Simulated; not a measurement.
## Data sheet: Zn (DFT)

Zn:
```
CELL_PARAMETERS angstrom
      2.58765     0.00000     0.00000
     -1.29383     2.24097     0.00000
      0.00000     0.00000     4.92778
ATOMIC_POSITIONS crystal
  Zn 0.33333 0.66667 0.25000
  Zn 0.66667 0.33333 0.75000
```

Space group P6_3/mmc (No. 194), hcp (Mg type); conventional cell a = 2.5877 Å, b = 2.5877 Å, c = 4.9278 Å, α = 90.00°, β = 90.00°, γ = 120.00°.

Method: the unnamed program at the PBEsol level (PAW). The cell and atoms are relaxed at this level. Other levels are named where they apply.

Cell and energy:

```json
{
  "volume_per_atom": "14.29 Å³",
  "density": "7.60 g/cm³"
}
```

Electronic structure:

```json
{
  "electronic_character": "metallic (no gap)",
  "Density of states at the Fermi level": "0.19 states/eV per atom (mean over ±0.08 eV)"
}
```

Mechanics:

```json
{
 "Elastic constants (relaxed ions, GPa)": "C11 = 212, C12 = 54.7, C13 = 55.8, C33 = 73.1, C44 = 35.4",
 "mechanical_stability": "stable (all eigenvalues of C positive)",
 "hill_bulk_and_shear_moduli": "81.1 and 46.2 GPa",
 "Young's modulus": "117 GPa",
 "Poisson's ratio": "0.26",
 "debye_temperature_from_the_elastic_constants": "336 K"
}
```

Phonons:

```json
{
  "highest_zone_centre_frequency": "4.14 THz",
  "zone_centre_stability": "no imaginary mode at Γ"
}
```

Measured values beside these (the calculation is for a static lattice, so differences also hold thermal and zero-point effects unless the basis says static lattice):

```tsv
quantity	measured	PBEsol	basis and source
V (Å³/atom)	14.86	14.29	static lattice; 0 K; as given in K. Lejaeghere, V. Van Speybroeck, G. Van Oost et al., Critical reviews in solid state and materials sciences (2013), arXiv:1204.2733
C11 (GPa)	177	212	0 K or low temperature; 0 K; extrapolated to 0 K; zero-point effects included; as given in Musanna Galib, Okan K. Orhan, Mauricio Ponga, The Journal of Physical Chemistry C (2023), arXiv:2209.08184
C12 (GPa)	34.8	54.7	0 K or low temperature; 0 K; extrapolated to 0 K; zero-point effects included; as given in Musanna Galib, Okan K. Orhan, Mauricio Ponga, The Journal of Physical Chemistry C (2023), arXiv:2209.08184
C13 (GPa)	52.8	55.8	0 K or low temperature; 0 K; extrapolated to 0 K; zero-point effects included; as given in Musanna Galib, Okan K. Orhan, Mauricio Ponga, The Journal of Physical Chemistry C (2023), arXiv:2209.08184
C33 (GPa)	68.5	73.1	0 K or low temperature; 0 K; extrapolated to 0 K; zero-point effects included; as given in Musanna Galib, Okan K. Orhan, Mauricio Ponga, The Journal of Physical Chemistry C (2023), arXiv:2209.08184
C44 (GPa)	45.9	35.4	0 K or low temperature; 0 K; extrapolated to 0 K; zero-point effects included; as given in Musanna Galib, Okan K. Orhan, Mauricio Ponga, The Journal of Physical Chemistry C (2023), arXiv:2209.08184
```

The cell keeps a stress of up to 0.3 GPa. The cell was relaxed with PBEsol under the symmetry of its start. As this level gives no gap, shear constants depend on the k-mesh and smearing (Fermi–Dirac, 0.1 eV here). As this level gives no gap, phonon frequencies hold no LO–TO term and depend on the k-mesh and smearing (Fermi–Dirac, 0.1 eV here). Axis ratios of metals converge slowly with the k-mesh, so a and c are less sure than the volume. On the denser mesh and wider smearing of the elastic run this cell carries a stress of 0.7 GPa.

Potentials: the earlier of the program's two PAW sets. The files were generated under PBE; for other functionals the program regenerates the frozen cores, and for LDA and PBEsol the local potential too.
